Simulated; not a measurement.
Ag$_{2}$PdO$_{2}$:
```
Ag2PdO2
1.0
   -1.47062     2.22269     4.87395
    1.47062    -2.22269     4.87395
    1.47062     2.22269    -4.87395
Pd O Ag
1 2 2
Direct
  0.00000   0.00000   0.00000
  0.85821   0.35821   0.50000
  0.14179   0.64179   0.50000
  0.35995   0.35995   0.00000
  0.64005   0.64005   0.00000
```

Relaxed with LDA. Special points in fractions of this cell's reciprocal vectors: Γ (0.000, 0.000, 0.000); X (0.500, 0.500, -0.500); F2 (0.273, 0.727, -0.273); Σ0 (-0.273, 0.273, 0.273); Y0 (0.302, -0.302, 0.302); U0 (0.698, 0.302, -0.302); R (0.000, 0.500, 0.000); W (0.250, 0.250, 0.250); S (0.500, 0.000, 0.000); T (0.000, 0.000, 0.500).

### Question
List the band energies nearest the Fermi level at these points for LDA (plane waves, PAW).

### Answer
In eV from the Fermi level; about four levels below and three above (degenerate sets whole), none deeper than 8.9 eV; points with the same levels are listed once.

| k | below | above |
|---|---|---|
| Γ | -2.22 -2.19 -1.84 -0.82 | 0.07 1.74 3.92 |
| X | -2.55 -1.97 -1.79 -0.88 | 1.70 1.79 1.96 |
| F2 | -2.11 -1.79 -1.03 -0.88 | 1.24 2.95 4.54 |
| Y0 | -2.01 -1.74 -0.93 -0.07 | 1.78 1.82 3.63 |
| R | -2.02 -1.84 -1.19 -0.88 | 1.47 2.94 4.50 |
| W | -2.07 -1.81 -0.65 -0.20 | 0.03 0.89 2.64 |
| S | -2.00 -1.84 -0.95 -0.31 | 1.81 2.05 3.36 |
| T | -2.01 -1.81 -0.59 -0.22 | 0.02 1.56 1.83 |

Space group Immm. The workflow started from an entry of the Crystallography Open Database (COD). Its standing as an ambient phase is unchecked. The cell was relaxed with LDA under the symmetry of its start; of distortions, only those at the zone centre were tested. The run is not spin-polarised. The measured gap is 0.18 eV (electrical transport; temperature not stated; as given in Jiangang He, Cesare Franchini, Journal of Physics Condensed Matter (2017), arXiv:1706.08159), which this level misses. Scalar-relativistic: spin–orbit coupling is off unless named, which matters more the heavier the elements.

Potentials: the later of the program's two PAW sets.
